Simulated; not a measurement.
Results of r²SCAN0 (plane waves, PAW) for rock-salt BaO.

Numerical settings: plane-wave cutoff 600 eV, 8×8×8 k mesh, scalar-relativistic PAW data made under PBE.

Computed at the level's own relaxed cell.

```
BaO
1.0
    0.00000     2.76002     2.76002
    2.76002     0.00000     2.76002
    2.76002     2.76002     0.00000
Ba O
1 1
Direct
  0.00000   0.00000   0.00000
  0.50000   0.50000   0.50000
```

Give the elastic tensor (Voigt notation, GPa, ions relaxed, in the Cartesian axes of the cell as printed).


```
  136.9    51.0    51.0     0.0     0.0     0.0
   51.0   136.9    51.0     0.0     0.0     0.0
   51.0    51.0   136.9     0.0     0.0     0.0
    0.0     0.0     0.0    36.1     0.0     0.0
    0.0     0.0     0.0     0.0    36.1     0.0
    0.0     0.0     0.0     0.0     0.0    36.1
```

Measured, for comparison: elastic constant C11 126 GPa, elastic constant C12 50.0 GPa, elastic constant C44 33.7 GPa (temperature not stated, not corrected to a static lattice; as tabulated in Oses et al. (2018), arXiv:1811.08464). Computed (rounded) less measured: elastic constant C11 +9 %, elastic constant C12 +2 %, elastic constant C44 +7 %. A static lattice is as a rule a little smaller and stiffer than an uncorrected measurement, which narrows the difference in the elastic constant C11, elastic constant C12, elastic constant C44 and would widen misses of the other sign.

The computed numbers hold no vibrational or temperature effects.
